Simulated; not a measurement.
With the unnamed program at the LDA level (PAW), MgS in the rock salt structure (Fm-3m) relaxes to a = 5.129 Å. Mg has 6 nearest neighbours from 2.56 Å (octahedral); S has 6 nearest neighbours from 2.56 Å (octahedral). Against the elements it lies at -1.54 eV/atom, with no fitted shifts.

It is gapped at this level: 2.65 eV (indirect). The valence maximum lies at Γ and the conduction minimum at X (3 equivalent valleys). The electron mass is 0.29, 0.29, 0.53 mₑ (principal values).

The bulk modulus is 83.1 GPa. The relaxed-ion elastic constants in GPa are C11 = 164, C12 = 43.0, C44 = 56.9. The elastic constants imply a Debye temperature near 588 K. Perturbation theory gives ε∞ = 5.58. Letting the ions move raises it to ε0 = 14.4. Born charges are Mg +2.30, S -2.30 e. The phonon dispersion is stable (no imaginary branch). Without the LO–TO term the highest mode at Γ lies at 252 cm⁻¹.

Measured, for comparison: a (Å) 5.188 [static lattice; 0 K; as given in Tamar Goldzak, Xiao Wang, Hong-Zhou Ye et al., The Journal of Chemical Physics (2022), arXiv:2208.04865] against 5.129; B₀ (GPa) 81.0 [static lattice; 0 K; as given in Tamar Goldzak, Xiao Wang, Hong-Zhou Ye et al., The Journal of Chemical Physics (2022), arXiv:2208.04865] against 83.1; ω_TO (cm⁻¹) 240 [temperature not stated; as given in Artem Chmeruk, Maribel Núñez-Valdez, Applied Physics A (2023), arXiv:2212.11645] against 252. The calculation is for a static lattice.

The LDA relaxation kept the symmetry of its start. The references are the lowest solids computed at this level, not always the standard phases.

Potentials: the earlier of the program's two PAW sets. The files were generated under PBE; for other functionals the program regenerates the frozen cores, and for LDA and PBEsol the local potential too.
